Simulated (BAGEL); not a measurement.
# HF (hydrogen fluoride) at B3LYP/cc-pVTZ (density fitting with qzvpp-jkfit)

Aim: the energy change on altering one bond length of HF (hydrogen fluoride) at B3LYP/cc-pVTZ (density fitting with qzvpp-jkfit), from 2 runs. 

The calculation is run with BAGEL 1.2.2.

1 further run of the same task is left out (set aside as unsound or not needed). Runs told in other sessions of the task aren't counted.

**Experimental background.**

From NIST CCCBDB, for the gas: dipole moment 1.82 D.

How close the calculation comes is told below.

## 1. Starting point

The species is HF (2 atoms), meant as a singlet with charge 0. As SMILES, `F`. The coordinates come from a PBE0-D4/def2-TZVP relaxation.

Bond lengths: F1–H2 0.920 Å.

## 2. The energy at B3LYP/cc-pVTZ (density fitting with qzvpp-jkfit)

calc.json

```json
{ "bagel": [

{
  "title": "molecule",
  "basis": "cc-pvtz.json",
  "df_basis": "qzvpp-jkfit",
  "angstrom": true,
  "geometry": [
    { "atom": "F", "xyz": [      -0.390000,       0.144600,      -0.196400 ] },
    { "atom": "H", "xyz": [       0.390000,      -0.144600,       0.196400 ] }
  ]
},

{ "title": "ks", "xc_func": "b3lyp" },

{ "title": "print", "file": "orbitals.molden", "orbitals": true }

]}
```

The basis set cc-pVTZ is read from a file made from the Basis Set Exchange's data (not shown).

On the command line:

```bash
$ BAGEL_NUM_THREADS=1 BAGEL calc.json > calc.out
```

The log of the run:

```text
* using 1 threads per process

  ===============================================================
  ===============================================================

  *** Geometry ***

  { "atom" : "F", "xyz" : [     -0.736993,      0.273254,     -0.371142 ] },
  { "atom" : "H", "xyz" : [      0.736993,     -0.273254,      0.371142 ] },

  Number of auxiliary basis functions:       95

  Since a DF basis is specified, we compute 2- and 3-index integrals:
    o Being stored without compression. Storage requirement is 0.001 GB

  Number of basis functions:       44
  Number of electrons      :       10

    * METHOD: MOLECULE                             0.02

  *** Kohn-Sham DFT ***

    * Removing 1427 points whose weight is below 1.00e-10
    * Grid points: 28385

  === Nuclear Repulsion ===
     5.1769523111

       - DIIS with orbital gradients will be used.

  === KS iteration (b3lyp / cc-pvtz.json) ===
      0        -85.70077852          0.22484995           0.04
      1        -89.79378384          0.26192639           0.03
      2        -94.73917328          0.18132289           0.03
      3       -100.43161292          0.01797826           0.03
      4       -100.48129975          0.00594450           0.03
      5       -100.48297432          0.00311115           0.03
      6       -100.48344110          0.00143666           0.03
      7       -100.48359228          0.00022780           0.03
      8       -100.48359692          0.00000498           0.03
      9       -100.48359692          0.00000070           0.03
     10       -100.48359692          0.00000006           0.03
     11       -100.48359692          0.00000000           0.03
    * SCF iteration converged.

    * Permanent dipole moment:
           (   -0.609697,     0.226056,    -0.307038) a.u.

    * METHOD: KS                                   0.44

    * METHOD: PRINT                                0.01

  ===============================================================
```

Run time: 0.6 s. Hardware: 1 thread of Arm Neoverse V1, shared host.

## 3. The distorted shape at the same level

input.json

```json
{ "bagel" : [

{
  "title" : "molecule",
  "basis" : "cc-pvtz.json",
  "df_basis" : "qzvpp-jkfit",
  "angstrom" : true,
  "geometry" : [
    { "atom" : "F", "xyz" : [   -0.507038,    0.187994,   -0.255339 ] },
    { "atom" : "H", "xyz" : [    0.390000,   -0.144600,    0.196400 ] }
  ]
},
{
  "title" : "ks",
  "xc_func" : "b3lyp"
},
{
  "title" : "print",
  "file" : "orbitals.molden",
  "orbitals" : true
}

]}
```

The basis set cc-pVTZ is read from a file made from the Basis Set Exchange's data (not shown).

On the command line:

```bash
$ BAGEL_NUM_THREADS=1 BAGEL input.json > input.out
```

The log of the run:

```text
* using 1 threads per process

  ===============================================================
  ===============================================================

  *** Geometry ***

  { "atom" : "F", "xyz" : [     -0.958163,      0.355257,     -0.482521 ] },
  { "atom" : "H", "xyz" : [      0.736993,     -0.273254,      0.371142 ] },

  Number of auxiliary basis functions:       95

  Since a DF basis is specified, we compute 2- and 3-index integrals:
    o Being stored without compression. Storage requirement is 0.001 GB

  Number of basis functions:       44
  Number of electrons      :       10

    * METHOD: MOLECULE                             0.02

  *** Kohn-Sham DFT ***

    * Removing 1253 points whose weight is below 1.00e-10
    * Grid points: 28559

  === Nuclear Repulsion ===
     4.5015073297

       - DIIS with orbital gradients will be used.

  === KS iteration (b3lyp / cc-pvtz.json) ===
      0        -85.61913668          0.21156304           0.04
      1        -89.12892419          0.25300012           0.03
      2        -94.48382233          0.17133311           0.03
      3       -100.37352549          0.02328509           0.03
      4       -100.46766720          0.00577277           0.03
      5       -100.46887299          0.00130082           0.03
      6       -100.46894973          0.00057203           0.03
      7       -100.46897330          0.00020871           0.03
      8       -100.46897727          0.00000919           0.03
      9       -100.46897727          0.00000048           0.03
     10       -100.46897727          0.00000003           0.03
     11       -100.46897727          0.00000000           0.03
    * SCF iteration converged.

    * Permanent dipole moment:
           (   -0.677306,     0.251124,    -0.341084) a.u.

    * METHOD: KS                                   0.43

    * METHOD: PRINT                                0.01

  ===============================================================
```

It took 0.58 s on 1 thread of Arm Neoverse V1, shared host.

## 4. Summary of results

Level: B3LYP/cc-pVTZ (density fitting with qzvpp-jkfit).

| quantity | value |
| --- | --- |
| first shape: total energy | -100.48360 Eh |
| first shape: dipole moment | 1.83 D |
| first shape: HOMO energy | -11.09 eV |
| first shape: LUMO energy | 0.59 eV |
| first shape: HOMO–LUMO gap | 11.69 eV |
| distorted shape: total energy | -100.46898 Eh |
| distorted shape: dipole moment | 2.03 D |
| distorted shape: HOMO energy | -10.78 eV |
| distorted shape: LUMO energy | -0.46 eV |
| distorted shape: HOMO–LUMO gap | 10.32 eV |
| energy change with the F1–H2 bond stretched from 0.920 to 1.058 Å | 0.398 eV |

**Reading.** With the F1–H2 bond stretched from 0.920 to 1.058 Å the energy rises by 0.40 eV (38.4 kJ/mol). The first shape isn't relaxed at this level, so the change isn't measured from a minimum. Experiment gives 1.82 D for the dipole moment (NIST CCCBDB), so the computed value is within 0.01 D.
